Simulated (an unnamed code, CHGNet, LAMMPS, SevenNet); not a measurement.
Ladder of methods for the elastic constant C12 of fcc Al

Reference value: 61.9 GPa (measured, 0 K, low-temperature values given for 0 K; zero-point effects included; as tabulated in Li et al. (2021), arXiv:2102.01972).

Q: What do EAM Al_zhou.eam.alloy, Lennard-Jones jacobson2022, CHGNet-r²SCAN, SevenNet-l3i5, LDA, PBE, PBEsol, r²SCAN give, and how far is each from the reference?

A: 
```json
[
 {"level (code)": "EAM Al_zhou.eam.alloy (LAMMPS)", "value (GPa)": "81.3", "cell (Å³/atom)": "17.00", "difference (%)": "+31"},
 {"level (code)": "Lennard-Jones jacobson2022 (LAMMPS)", "value (GPa)": "211", "cell (Å³/atom)": "16.48", "difference (%)": "+241"},
 {"level (code)": "CHGNet-r²SCAN", "value (GPa)": "56.9", "cell (Å³/atom)": "15.83", "difference (%)": "-8.1"},
 {"level (code)": "SevenNet-l3i5", "value (GPa)": "62.1", "cell (Å³/atom)": "16.47", "difference (%)": "+0.3"},
 {"level (code)": "LDA (unnamed code)", "value (GPa)": "69.3", "cell (Å³/atom)": "15.79", "difference (%)": "+12.0"},
 {"level (code)": "PBE (unnamed code)", "value (GPa)": "64.6", "cell (Å³/atom)": "16.48", "difference (%)": "+4.4"},
 {"level (code)": "PBEsol (unnamed code)", "value (GPa)": "67.9", "cell (Å³/atom)": "16.17", "difference (%)": "+9.7"},
 {"level (code)": "r²SCAN (unnamed code)", "value (GPa)": "73.3", "cell (Å³/atom)": "15.90", "difference (%)": "+18.4"}
]
```

Once the reference is moved by up to 5.0 % (a margin picked here for doubts on the reference and the settings, and for temperature and zero-point motion) and values within 1.7 % count as equal, the nearest can be SevenNet-l3i5 (+0.3 %), PBE (+4.4 %) or CHGNet-r²SCAN (-8.1 %). Farthest off among them: Lennard-Jones jacobson2022 (+241 %).

The reference isn't brought to a static lattice, while the calculations are for one, so the differences are not the levels' errors alone.  Each level is taken at its own relaxed cell. Cutoffs differ between the levels. The unnamed code's density-functional and Hartree–Fock values are scalar-relativistic unless marked +SOC, with PAW data made under PBE.

Empirical potentials (EAM Al_zhou.eam.alloy, Lennard-Jones jacobson2022) are fitted to chosen data: where that held the value shown, agreement is built in, and what lay outside the fit can be far off. Machine-learned potentials (CHGNet-r²SCAN, SevenNet-l3i5) are trained on DFT data: a solid inside that data is no test of them.

Differences are worked out from the printed values.

The unnamed code is a program for electronic structure.
